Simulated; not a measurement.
# CH₆AlN: one molecule under many settings, part 2 of 2

Gaussian basis; the settings change from run to run. Earlier steps stand in the parts before.

## Step 7: r2SCANh/def2-TZVPD

This run has density fitting with cc-pVTZ-jkfit, D3(BJ) dispersion.

in.yaml

```yaml
crystal:
  periodic: [false, false, false]
  atoms:
    - {symbol: N, position_ang: [-0.728506, 0.266130, -0.477100]}
    - {symbol: C, position_ang: [0.781787, 0.452334, -0.390641]}
    - {symbol: Al, position_ang: [0.149854, -0.794583, 0.971968]}
    - {symbol: H, position_ang: [-1.040521, -0.142460, -1.346752]}
    - {symbol: H, position_ang: [-1.254686, 1.110317, -0.300809]}
    - {symbol: H, position_ang: [1.025848, 1.490873, -0.182074]}
    - {symbol: H, position_ang: [1.257861, 0.130959, -1.313474]}
    - {symbol: H, position_ang: [0.130777, -2.343952, 0.620939]}
    - {symbol: H, position_ang: [-0.233913, -0.215817, 2.400843]}
basis:
  gaussian: {orbitals: def2-TZVPD, fitting: {mean_field: cc-pVTZ-jkfit}}
hamiltonian: {xc: {name: r2SCANh}, dispersion: d3bj}
output: {forces: true}
```

The run is started by

```
dft run in.yaml --threads 2 --pin off --events-out ev --progress --plain --max-ram 4352MiB
```

Standard output:

```text
Warning: the engine holds no damping parameters fitted to this dispersion correction and functional, so the run takes those fitted to r2scanh beside the three-body term, which d3bj leaves out (hamiltonian.dispersion, under Limitations)
Functional definition: r2SCANh
  name "r2SCANh"
  cite "Bursch, Neugebauer, Ehlert & Grimme, J. Chem. Phys. 156, 134105 (2022) doi:10.1063/5.0086040"
  cite "Furness, Kaplan, Ning, Perdew & Sun, J. Phys. Chem. Lett. 11, 8208 (2020) doi:10.1021/acs.jpclett.0c02405"
  cite "Furness, Kaplan, Ning, Perdew & Sun, J. Phys. Chem. Lett. 11, 9248 (2020) doi:10.1021/acs.jpclett.0c03077"
  parent r2scan
  parameter a = 0.1
  parameter k0 = 0.174
  parameter k1 = 0.065
  parameter a1 = 4.9479
  exchange = (1 - a)*r2scan_x(k0 = k0, k1 = k1, a1 = a1) + a*exact_x
  correlation = r2scan_c
459 factors; integrals over basis functions are off by at most 4.6e-1 eV
mean field evaluation 1: about -9212.1877 eV, gradient 6.0e1 eV
mean field evaluation 2: about -9200.1479 eV, gradient 9.0e1 eV
mean field evaluation 4: about -9220.0483 eV, gradient 3.4e0 eV
mean field evaluation 8: about -9220.0763 eV, gradient 2.4e-2 eV
mean field -9220.07632595 eV, -338.8315553865 hartree, gradient 2.1e-5 eV, S^2 0.000000; 0 other end points of the search recorded, 0 dependent functions left out
the calculation of the forces begins
reference -9220.07633963 eV, -338.8315558893 hartree; 16, 16 occupied and 155, 155 virtual orbitals, 459 factors
Total energy: -9220.11643308 eV, -338.8330292962 hartree
Atom 0 at    -0.728506     0.266130    -0.477100 Å, force    -0.164600    -0.054401     0.028104 eV/Å
Atom 1 at     0.781787     0.452334    -0.390641 Å, force     0.230287     0.021531     0.019362 eV/Å
Atom 2 at     0.149854    -0.794583     0.971968 Å, force    -0.034314     0.021419    -0.027277 eV/Å
Atom 3 at    -1.040521    -0.142460    -1.346752 Å, force     0.007832     0.033453     0.024748 eV/Å
Atom 4 at    -1.254686     1.110317    -0.300809 Å, force     0.018712    -0.028886    -0.024246 eV/Å
Atom 5 at     1.025848     1.490873    -0.182074 Å, force    -0.027056    -0.049893    -0.027061 eV/Å
Atom 6 at     1.257861     0.130959    -1.313474 Å, force    -0.040657     0.031469     0.033957 eV/Å
Atom 7 at     0.130777    -2.343952     0.620939 Å, force     0.000988     0.037896     0.006797 eV/Å
Atom 8 at    -0.233913    -0.215817     2.400843 Å, force     0.008808    -0.012589    -0.034384 eV/Å
Dipole moment:    -0.244524     0.397322    -0.525923 e Å
```

It took 1.9 s on 2 threads of INTEL XEON PLATINUM 8581C at 2.30GHz, shared host.

Largest force 0.232 eV/Å, dipole 3.38 D.

## Step 8: HSE06/ANO-RCC-VTZP

This run has charge +1, multiplicity 2, D3(BJ) with three-body dispersion.

Changes to in.yaml since step 7:

```diff
@@ -13,4 +13,5 @@
 basis:
-  gaussian: {orbitals: def2-TZVPD, fitting: {mean_field: cc-pVTZ-jkfit}}
-hamiltonian: {xc: {name: r2SCANh}, dispersion: d3bj}
-output: {forces: true}
+  gaussian: {orbitals: ANO-RCC-VTZP}
+total_charge: 1
+magnetization: {spin_polarized: true, initial_magnetization: 1}
+hamiltonian: {xc: {name: HSE06}, dispersion: d3bjatm}
```

The command is unchanged.

Standard output:

```text
Functional definition: HSE06
  name "HSE06"
  cite "Heyd, Scuseria & Ernzerhof, J. Chem. Phys. 118, 8207 (2003) doi:10.1063/1.1564060"
  cite "Krukau, Vydrov, Izmaylov & Scuseria, J. Chem. Phys. 125, 224106 (2006) doi:10.1063/1.2404663"
  cite "Heyd & Scuseria, J. Chem. Phys. 120, 7274 (2004) doi:10.1063/1.1668634"
  cite "Ernzerhof & Perdew, J. Chem. Phys. 109, 3313 (1998) doi:10.1063/1.476928"
  cite "Perdew, Burke & Ernzerhof, Phys. Rev. Lett. 77, 3865 (1996) doi:10.1103/PhysRevLett.77.3865"
  parent pbe
  parameter a = 0.25
  parameter omega = 0.11/bohr
  # The whole range is PBE's own exchange, as in plane waves. The composition of these papers is wPBEh.
  exchange = pbe_x - a*pbe_x_sr(omega) + a*exact_x_sr(omega)
  correlation = pbe_c
1205 factors; their error is unknown
105 factors; integrals over basis functions are off by at most 1.1e-6 eV
mean field evaluation 1: about -9201.1697 eV, gradient 6.4e1 eV
mean field evaluation 2: about -9114.7610 eV, gradient 1.2e2 eV
mean field evaluation 4: about -9218.4511 eV, gradient 1.6e1 eV
mean field evaluation 8: about -9220.3861 eV, gradient 4.0e-1 eV
mean field evaluation 16: about -9220.3744 eV, gradient 3.0e-3 eV
mean field evaluation 32: about -9220.3397 eV, gradient 1.2e0 eV
mean field -9220.37443091 eV, -338.8425105416 hartree, gradient 2.0e-5 eV, S^2 0.753758; 3 other end points of the search recorded, 0 dependent functions left out
reference -9220.37447521 eV, -338.8425121696 hartree; 16, 15 occupied and 162, 163 virtual orbitals, 1205 factors
Total energy: -9220.46762609 eV, -338.8459354014 hartree
Relativity: scalar
```

It took 7 s on 2 threads of INTEL XEON PLATINUM 8581C at 2.30GHz, shared host; peak memory 0.55 GiB.

⟨S²⟩ 0.754.

## Step 9: PBEsol/pcseg-2

Changes to in.yaml since step 8:

```diff
@@ -13,5 +13,3 @@
 basis:
-  gaussian: {orbitals: ANO-RCC-VTZP}
-total_charge: 1
-magnetization: {spin_polarized: true, initial_magnetization: 1}
-hamiltonian: {xc: {name: HSE06}, dispersion: d3bjatm}
+  gaussian: {orbitals: pcseg-2}
+hamiltonian: {xc: {name: PBEsol}}
```

Same command.

Standard output:

```text
Functional definition: PBEsol
  name "PBEsol"
  cite "Perdew et al., Phys. Rev. Lett. 100, 136406 (2008) doi:10.1103/PhysRevLett.100.136406"
  cite "Perdew, Burke & Ernzerhof, Phys. Rev. Lett. 77, 3865 (1996) doi:10.1103/PhysRevLett.77.3865"
  parent pbesol
  exchange = pbesol_x
  correlation = pbesol_c
884 factors; their error is unknown
mean field evaluation 1: about -9179.0461 eV, gradient 7.4e1 eV
mean field evaluation 2: about -9138.5194 eV, gradient 1.4e2 eV
mean field evaluation 4: about -9191.2076 eV, gradient 7.8e0 eV
mean field evaluation 8: about -9191.3556 eV, gradient 2.4e-1 eV
mean field evaluation 16: about -9191.3151 eV, gradient 1.0e-4 eV
mean field -9191.31511494 eV, -337.7746003771 hartree, gradient 1.4e-5 eV, S^2 0.000000; 0 other end points of the search recorded, 0 dependent functions left out
reference -9191.31516738 eV, -337.7746023042 hartree; 16, 16 occupied and 162, 162 virtual orbitals, 884 factors
Total energy: -9191.31516738 eV, -337.7746023042 hartree
```

It took 0.95 s on 2 threads of INTEL XEON PLATINUM 8581C at 2.30GHz, shared host.

## Step 10: B97M-V/def2-SVP

Options: charge -1, multiplicity 2, atoms shaken by 0.15 Å.

in.yaml

```yaml
crystal:
  periodic: [false, false, false]
  atoms:
    - {symbol: N, position_ang: [-0.574028, 0.265030, -0.372431]}
    - {symbol: C, position_ang: [0.490621, 0.361840, -0.191042]}
    - {symbol: Al, position_ang: [0.359436, -0.859478, 1.160020]}
    - {symbol: H, position_ang: [-0.995191, -0.211573, -1.139203]}
    - {symbol: H, position_ang: [-1.150048, 1.038886, -0.318312]}
    - {symbol: H, position_ang: [1.118348, 1.386205, 0.096281]}
    - {symbol: H, position_ang: [1.183833, 0.397497, -1.492220]}
    - {symbol: H, position_ang: [0.056958, -2.446233, 0.707688]}
    - {symbol: H, position_ang: [0.018456, -0.365159, 2.640183]}
basis:
  gaussian: {orbitals: def2-SVP}
total_charge: -1
magnetization: {spin_polarized: true, initial_magnetization: 1}
hamiltonian: {xc: {name: B97M-V}}
output: {forces: true}
```

Same command.

Standard output:

```text
Functional definition: B97M-V
  name "B97M-V"
  cite "Mardirossian & Head-Gordon, J. Chem. Phys. 142, 074111 (2015) doi:10.1063/1.4907719"
  cite "Becke, J. Chem. Phys. 107, 8554 (1997) doi:10.1063/1.475007"
  cite "Vydrov & Van Voorhis, J. Chem. Phys. 133, 244103 (2010) doi:10.1063/1.3521275"
  # Of w^i u^j: cxij and so on, Table III.
  parameter cx00 = 1.000
  parameter cx01 = 1.308
  parameter cx02 = 1.901
  parameter cx10 = 0.416
  parameter cx11 = 3.070
  parameter css00 = 1.000
  parameter css02 = -1.855
  parameter css10 = -5.668
  parameter css32 = -20.497
  parameter css42 = -20.364
  parameter cos00 = 1.000
  parameter cos01 = 1.573
  parameter cos03 = -6.298
  parameter cos10 = 2.535
  parameter cos32 = -6.427
  parameter b = 6.0
  parameter c = 0.01
  gx(w, u) = cx00 + cx01*u + cx02*u^2 + (cx10 + cx11*u)*w
  gss(w, u) = css00 + css02*u^2 + css10*w + (css32*w^3 + css42*w^4)*u^2
  gos(w, u) = cos00 + cos01*u + cos03*u^3 + cos10*w + cos32*w^3*u^2
  exchange = spin_sum(e_x_unif_s*gx(b97_w, b97_u_x))
  correlation = spin_sum(e_c_pw_mod_same_spin*gss(b97_w, b97_u_same))
      + integral(e_c_pw_mod_opposite_spin*gos(b97_w_opposite, b97_u_opposite)) + vv10(b, c)
871 factors; their error is unknown
mean field evaluation 1: about -9204.4891 eV, gradient 2.2e1 eV
mean field evaluation 2: about -9201.0781 eV, gradient 3.2e1 eV
mean field evaluation 4: about -9207.1447 eV, gradient 3.3e0 eV
mean field evaluation 8: about -9207.2608 eV, gradient 2.0e-1 eV
mean field evaluation 16: about -9207.2203 eV, gradient 3.3e-3 eV
mean field evaluation 32: about -9206.8006 eV, gradient 3.7e0 eV
mean field -9207.22025730 eV, -338.3591035779 hartree, gradient 1.6e-5 eV, S^2 0.756305; 4 other end points of the search recorded, 0 dependent functions left out
the calculation of the forces begins
reference -9207.22031636 eV, -338.3591057481 hartree; 17, 16 occupied and 59, 60 virtual orbitals, 871 factors
Total energy: -9207.22031636 eV, -338.3591057481 hartree
Atom 0 at    -0.574028     0.265030    -0.372431 Å, force   -31.957892    -2.484382    -4.660418 eV/Å
Atom 1 at     0.490621     0.361840    -0.191042 Å, force    36.301772     4.890698     1.405277 eV/Å
Atom 2 at     0.359436    -0.859478     1.160020 Å, force     1.647883    -3.544278     2.168014 eV/Å
Atom 3 at    -0.995191    -0.211573    -1.139203 Å, force    -0.112881    -1.429597    -0.342420 eV/Å
Atom 4 at    -1.150048     1.038886    -0.318312 Å, force    -2.929587     3.517887     0.130708 eV/Å
Atom 5 at     1.118348     1.386205     0.096281 Å, force    -2.260230    -1.738916    -0.340492 eV/Å
Atom 6 at     1.183833     0.397497    -1.492220 Å, force     0.156255    -0.056904     1.476632 eV/Å
Atom 7 at     0.056958    -2.446233     0.707688 Å, force    -0.233944     0.572340     0.116167 eV/Å
Atom 8 at     0.018456    -0.365159     2.640183 Å, force    -0.611374     0.273152     0.046534 eV/Å
Dipole moment:    -0.815553     0.712040    -0.644656 e Å
```

Wall time 5.5 s (2 threads of INTEL XEON PLATINUM 8581C at 2.30GHz, shared host).

Largest force 36.657 eV/Å, ⟨S²⟩ 0.756.

## Step 11: All runs side by side

```tsv
level	charge	multiplicity	geometry	functions	energy (eV)	time
wB97X-V/def2-TZVPD	0	1	relaxed	171	-9220.742	4.1 s
RPA/aug-pcseg-2	0	1	shaken	280	-9206.988	5.5 s
B2PLYP/pcseg-2	0	1	shaken	178	-9213.669	2.2 s
SVWN5/6-31G*	0	1	shaken	61	-9165.390	0.3 s
PBE0/aug-cc-pVDZ	0	1	relaxed	127	-9215.382	0.75 s
r2SCANh/def2-TZVPD	0	1	relaxed	171	-9220.116	1.9 s
HSE06/ANO-RCC-VTZP	1	2	relaxed	178	-9220.468	7 s
PBEsol/pcseg-2	0	1	relaxed	178	-9191.315	0.95 s
B97M-V/def2-SVP	-1	2	shaken	76	-9207.220	5.5 s
```

## Step 12: Outcome

This closing draws on all 2 parts.

| quantity | value |
| --- | --- |
| runs | 9 |
| quickest | SVWN5/6-31G*, 0.3 s |
| slowest | HSE06/ANO-RCC-VTZP, 7 s |
| spread of total energies, same state and geometry | 29.4 eV |

**Reading.** HSE06/ANO-RCC-VTZP took 23 times as long as SVWN5/6-31G*. The jobs differ in tasks and options as well as level. The totals spread over 29 eV; they can't be compared across methods or bases. 

Hardware used for the timed runs behind this: 2 threads of Intel Xeon Platinum 8581C. The machines were shared with other jobs. The program was a development build.
